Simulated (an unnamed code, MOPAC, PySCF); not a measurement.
## Ladder of methods for the bulk modulus of diamond

Reference value: 455 GPa (measured, 0 K value with the zero-point phonon effect removed; as tabulated in Mejia-Rodriguez and Trickey (2018), arXiv:1807.09216).

```csv
level (code),value (GPa),cell (Å³/atom),error (%)
MNDO semi-empirical Hartree-Fock (MOPAC),769,5.99,+69
LDA (unnamed code),468,5.51,+2.9
PBE (unnamed code),433,5.70,-4.8
rVV10 (unnamed code),423,5.76,-7.0
r²SCANh (unnamed code),462,5.60,+1.5
Hartree–Fock (unnamed code),497,5.60,+9.2
MP2 (PySCF),471 ± 10,5.52,+3.5
CCSD(T) (PySCF),451 ± 10,5.59,-0.9
```

Once the reference is moved by up to 1.7 % (a margin picked here for doubts on the reference and the settings) and values within 1.7 % count as equal, the nearest can be CCSD(T) (-0.9 %), r²SCANh (+1.5 %) or LDA (+2.9 %), going by the central values; with its bar of ± 10 GPa, MP2 can be too. Of all the levels, MNDO semi-empirical Hartree-Fock (MOPAC) (+69 %) misses by most. Within 15 %: LDA, PBE, rVV10, r²SCANh, Hartree–Fock, MP2, CCSD(T).

A ± on a computed value is a rough bar: the spread of its extrapolation, a floor set from checks against published values, or a statistical error. MNDO semi-empirical Hartree-Fock (MOPAC): the method was fitted mainly to molecules. MNDO semi-empirical Hartree-Fock (MOPAC): the run uses a supercell at the zone centre in place of a k mesh. Each level is taken at its own relaxed cell. Cutoffs and k meshes differ between the levels. The unnamed code's density-functional and Hartree–Fock values are scalar-relativistic unless marked +SOC, with PAW data made under PBE.

Differences are worked out from the printed values.

The unnamed code is an electronic-structure program.
